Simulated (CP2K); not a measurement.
# C2H4S (thiirane): PBE0/TZV2P-MOLOPT-PBE0-GTH (core potential)

Aim: a single-point energy of C2H4S (thiirane). 

Program for the calculation: CP2K 2026.2.

1 further run of the same task is left out (set aside as unsound or not needed).

**Experimental background.**

NIST CCCBDB quotes, for the gas: dipole moment 1.85 D.

The results are compared with them further down.

### 1 The structure to begin with

The species is C2H4S (7 atoms), meant as a singlet with charge 0. As SMILES, `C1CS1`. The shape is that of a PBE0-D4/def2-TZVP optimisation.

Bond lengths: C1–C2 1.478 Å, C1–S3 1.802 Å, C2–S3 1.802 Å, C1–H4 1.084 Å, C1–H5 1.084 Å, C2–H6 1.084 Å, C2–H7 1.084 Å. Some angles: C1–C2–S3 65.8°, C2–C1–S3 65.8°, C1–S3–C2 48.4°, C1–C2–H6 118.1°, C1–C2–H7 118.1°, S3–C2–H6 115.4°, S3–C2–H7 115.4°, C2–C1–H4 118.1°, C2–C1–H5 118.1°, S3–C1–H4 115.4°.

### 2 A single-point energy at PBE0/TZV2P-MOLOPT-PBE0-GTH (core potential)

Input file calc.inp:

```
&GLOBAL
  PROJECT calc
  RUN_TYPE ENERGY
  PRINT_LEVEL MEDIUM
&END

&FORCE_EVAL
  METHOD Quickstep
  &DFT
    BASIS_SET_FILE_NAME BASIS_MOLOPT_UZH
    BASIS_SET_FILE_NAME BASIS_ADMM_UZH
    POTENTIAL_FILE_NAME POTENTIAL_UZH
    ! Quickstep
    &QS
      METHOD GPW
      EPS_DEFAULT 1.0E-10
    &END
    &MGRID
      CUTOFF 400
      REL_CUTOFF 50
      NGRIDS 4
    &END
    &POISSON
      PERIODIC NONE
      POISSON_SOLVER MULTIPOLE
    &END
    &SCF
      SCF_GUESS ATOMIC
      EPS_SCF 1.0E-06
      MAX_SCF 150
      ADDED_MOS 5
      &DIAGONALIZATION
        ALGORITHM STANDARD
      &END
      &MIXING
        METHOD DIRECT_P_MIXING
        ALPHA 0.4
      &END
    &END
    ! functional
    &XC
      &XC_FUNCTIONAL
        &PBE
          SCALE_X 0.75
          SCALE_C 1.0
        &END
      &END
      &HF
        FRACTION 0.25
        &SCREENING
          EPS_SCHWARZ 1.0E-09
        &END
        &MEMORY
          MAX_MEMORY 1050
        &END
      &END
    &END
    &AUXILIARY_DENSITY_MATRIX_METHOD
      ADMM_TYPE ADMMS
      EXCH_CORRECTION_FUNC PBEX
    &END
    &PRINT
      &MOMENTS
        PERIODIC F
        REFERENCE COM
        MAX_MOMENT 1
      &END
      &MO ON
        ENERGIES T
        OCCUPATION_NUMBERS T
        NDIGITS 6
        &EACH
          QS_SCF 0
        &END
        ADD_LAST NUMERIC
      &END
      &HIRSHFELD OFF
      &END
    &END
  &END
  ! atoms, cell and kinds
  &SUBSYS
    ! vacuum box
    &CELL
      ABC 9.5 9 9.5
      PERIODIC NONE
    &END
    &COORD
      C      4.030950     4.547155     4.432415
      C      5.147480     4.387595     5.388065
      S      3.648610     3.500075     5.847675
      H      4.097980     4.035245     3.479265
      H      3.514670     5.499925     4.405315
      H      5.402020     5.230195     6.020735
      H      5.985330     3.765525     5.094675
    &END
    &KIND C
      BASIS_SET ORB TZV2P-MOLOPT-PBE0-GTH-q4
      BASIS_SET AUX_FIT admm-tzp-q4
      POTENTIAL GTH-PBE0-q4
    &END
    &KIND S
      BASIS_SET ORB TZV2P-MOLOPT-PBE0-GTH-q6
      BASIS_SET AUX_FIT admm-tzp-q6
      POTENTIAL GTH-PBE0-q6
    &END
    &KIND H
      BASIS_SET ORB TZV2P-MOLOPT-PBE0-GTH-q1
      BASIS_SET AUX_FIT admm-tzp-q1
      POTENTIAL GTH-PBE0-q1
    &END
  &END
&END
```

Command:

```
OMP_NUM_THREADS=1 cp2k.psmp -i calc.inp -o calc.out
```

What it wrote:

```text
CP2K| version string:                                       CP2K version 2026.2
[...]
 GLOBAL| Method name                                                        CP2K
[...]
 GLOBAL| Run type                                                         ENERGY
[...]
 DFT| Spin restricted Kohn-Sham (RKS) calculation                            RKS
 DFT| Multiplicity                                                             1
[...]
 DFT| Charge                                                                   0
[...]
 FUNCTIONAL| PBE:
 QS| Method:                                                                 GPW
[...]
 QS| Density cutoff [a.u.]:                                                200.0
[...]
 QS| Relative density cutoff [a.u.]:                                        25.0
[...]
                             - Atoms:                                          7
[...]
                             - Spherical basis functions:                    143
[...]
 Number of electrons:                                                         18
[...]
     1 P_Mix/Diag. 0.40E+00    3.2     3.27850706       -20.9967555935 -2.10E+01
[...]
    16 DIIS/Diag.  0.20E-06    2.2     0.00000033       -23.9570072259 -2.18E-12
  *** SCF run converged in    16 steps ***
[...]
  Overlap energy of the core charge distribution:               0.00000170208277
  Self energy of the core charge distribution:                -56.10525803328735
  Core Hamiltonian energy:                                     15.68156126922077
  Hartree energy:                                              23.64083405616237
  Exchange-correlation energy:                                 -5.53683409276698
  Hartree-Fock Exchange energy:                                -1.63731212732240
  Total energy:                                               -23.95700722591083
[...]
                     Mulliken Population Analysis
 #  Atom  Element  Kind  Atomic population                           Net charge
       1     C        1          4.033208                             -0.033208
       2     C        1          4.033260                             -0.033260
       3     S        2          6.234045                             -0.234045
       4     H        3          0.924930                              0.075070
       5     H        3          0.924565                              0.075435
       6     H        3          0.924854                              0.075146
       7     H        3          0.925138                              0.074862
 # Total charge                             18.000000                  0.000000
[...]
  Dipole moment [Debye]
    X=  0.1065184E+01 Y=  0.1105191E+01 Z= -0.1064120E+01  Total=      1.8677298
 ENERGY| Total FORCE_EVAL ( QS ) energy [hartree]            -23.957007225910829
[...]
```

Run time: 39 s. Hardware: 1 thread of Arm Neoverse V1, shared host; peak memory 0.87 GiB.

### 3 Outcome

At PBE0/TZV2P-MOLOPT-PBE0-GTH (core potential):

```
     quantity         value
 total energy  -23.95701 Eh
dipole moment        1.87 D
  HOMO energy      -6.49 eV
  LUMO energy       0.45 eV
HOMO–LUMO gap       6.93 eV
```

What this shows: Experiment gives 1.85 D for the dipole moment (NIST CCCBDB), so the computed value is 0.02 D (1.0 %) too high.
